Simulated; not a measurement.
Si2N2O (Cmc2_1): measured values beside static-lattice DFT from the program (plane waves, PAW), each functional on its own relaxed cell.

Basis and source of the measured values:
- gap: optical gap; temperature not stated; as given in arXiv:2009.06932
- ΔH_f: room temperature; 298 K; as given in McBride, Gordon, Reno, NASA TM-4513 (1993)

```
quantity          measured    PBE
--------------  ----------  -----
gap (eV)        (withheld)   4.91
ΔH_f (eV/atom)  (withheld)  -1.60
```

Problem. What belongs in the gaps?

Solution. 
- gap (eV), measured: 5.40
- ΔH_f (eV/atom), measured: -1.96

Where the basis is not the static lattice, differences also hold thermal and zero-point effects, which the calculations leave out.

Standing as an ambient phase not checked: Si2N2O, Cmc2_1 (Si on 8b, N on 8b, O on 4a). The cell was relaxed under the symmetry of its start.

Potentials: the later of the program's two PAW sets.

The program is a plane-wave DFT code.

Formation energies count from the lowest solids of the elements computed at the same level, not from gases.
